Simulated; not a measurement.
# SiH₃ (doublet): trial inputs and their diagnosis at a displaced geometry (v2)

3 inputs are run for SiH₃ (doublet) as typed; the log has to tell whether the result can be used and what must change.

Method: the settings change from run to run; program: unnamed code, Gaussian basis.

17 further runs of the same task are left out: 2 for a known fault of the program, 6 that didn't finish, 9 set aside as unsound or not needed.

**1. The system**

The geometry is a PBE0/def2-TZVP stationary point (not a proven minimum) with its atoms shifted at random (size 0.100 Å).

4 atoms, charge 0, spin multiplicity 2.

Atoms are counted from 1 here; the program's logs count them from 0.

Bond lengths: Si1–H2 1.334 Å, Si1–H3 1.513 Å, Si1–H4 1.561 Å. Angles: H2–Si1–H3 112.6°, H2–Si1–H4 109.3°, H3–Si1–H4 109.5°.

**2. Try 1**

in.yaml reads:

```yaml
crystal:
  periodic: [false, false, false]
  atoms:
    - {symbol: Si, position_ang: [0.008458, 0.003016, -0.044924]}
    - {symbol: H, position_ang: [1.258842, 0.026045, 0.419525]}
    - {symbol: H, position_ang: [-0.800944, 1.199046, 0.405255]}
    - {symbol: H, position_ang: [-0.693565, -1.309124, 0.426999]}
basis:
  gaussian: {orbitals: 6-31G}
magnetization: {spin_polarized: false, initial_magnetization: 1}
hamiltonian: {xc: {name: r2SCAN}}
correlation: {method: ccsd_t, frozen_orbitals: {Si: 9}}
```

Run with:

```console
> dft run in.yaml --threads 1 --pin off --events-out ev --progress --plain --max-ram 2393MiB
```

Log:

```text
Functional definition: r2SCAN
  name "r2SCAN"
  cite "Furness, Kaplan, Ning, Perdew & Sun, J. Phys. Chem. Lett. 11, 8208 (2020) doi:10.1021/acs.jpclett.0c02405"
  cite "Furness, Kaplan, Ning, Perdew & Sun, J. Phys. Chem. Lett. 11, 9248 (2020) doi:10.1021/acs.jpclett.0c03077"
  parent r2scan
  parameter k0 = 0.174
  parameter k1 = 0.065
  parameter a1 = 4.9479
  exchange = r2scan_x(k0 = k0, k1 = k1, a1 = a1)
  correlation = r2scan_c
Error: "frozen_orbitals" has no count for H
```

Wall time 0.27 s (1 thread of Arm Neoverse V1, shared host).

What is wrong: The run was refused. The frozen-orbital counts are incomplete or too large. To mend it, leave frozen_orbitals out, or give each element a count that its core has.

**3. Try 2**

in.yaml reads:

```yaml
crystal:
  periodic: [false, false, false]
  atoms:
    - {symbol: Si, position_ang: [0.008458, 0.003016, -0.044924]}
    - {symbol: H, position_ang: [1.258842, 0.026045, 0.419525]}
    - {symbol: H, position_ang: [-0.800944, 1.199046, 0.405255]}
    - {symbol: H, position_ang: [-0.693565, -1.309124, 0.426999]}
basis:
  gaussian: {orbitals: "6-31++G**"}
magnetization: {spin_polarized: false, initial_magnetization: 1}
correlation: {method: fic_mrcisd_q, electrons: outside_noble_gas, active_space: {window: {electrons: 3, orbitals: 3}, places: [1, 2]}}
```

Launched as before.

Log:

```text
Error: invalid value for `correlation.active_space`: name one of window, places and ras
```

Wall time 0.03 s (1 thread of Arm Neoverse V1, shared host).

**Diagnosis.** The run was refused. The active space is defined twice. To mend it, keep one definition.

**4. Try 3**

in.yaml reads:

```yaml
crystal:
  periodic: [false, false, false]
  atoms:
    - {symbol: Si, position_ang: [0.008458, 0.003016, -0.044924]}
    - {symbol: H, position_ang: [1.258842, 0.026045, 0.419525]}
    - {symbol: H, position_ang: [-0.800944, 1.199046, 0.405255]}
    - {symbol: H, position_ang: [-0.693565, -1.309124, 0.426999]}
basis:
  gaussian: {orbitals: cc-pVDZ, point_charges: [{charge: 1.00, position_ang: [4.818, 0.598, 0.040]}]}
magnetization: {spin_polarized: false, initial_magnetization: 1}
correlation: {method: fic_mrcisd_q, electrons: outside_noble_gas}
accuracy: high
scf: {lower_state_search: light}
```

Launched as before.

Log:

```text
Error: this correlation method needs an active space: name one as the reference
```

Run time: 0.03 s. Hardware: 1 thread of Arm Neoverse V1, shared host.

Diagnosis: The run was refused. This method needs an active space and has none. Fix: add an active_space block.

**5. How the runs ended**

```
try                    level    ended                                                  cause    time
  1            CCSD(T)/6-31G  refused  the frozen-orbital counts are incomplete or too large  0.27 s
  2  MRCISD+Q(3,3)/6-31++G**  refused                      the active space is defined twice  0.03 s
  3   'fic_mrcisd_q'/cc-pVDZ  refused         this method needs an active space and has none  0.03 s
```

3 refused.
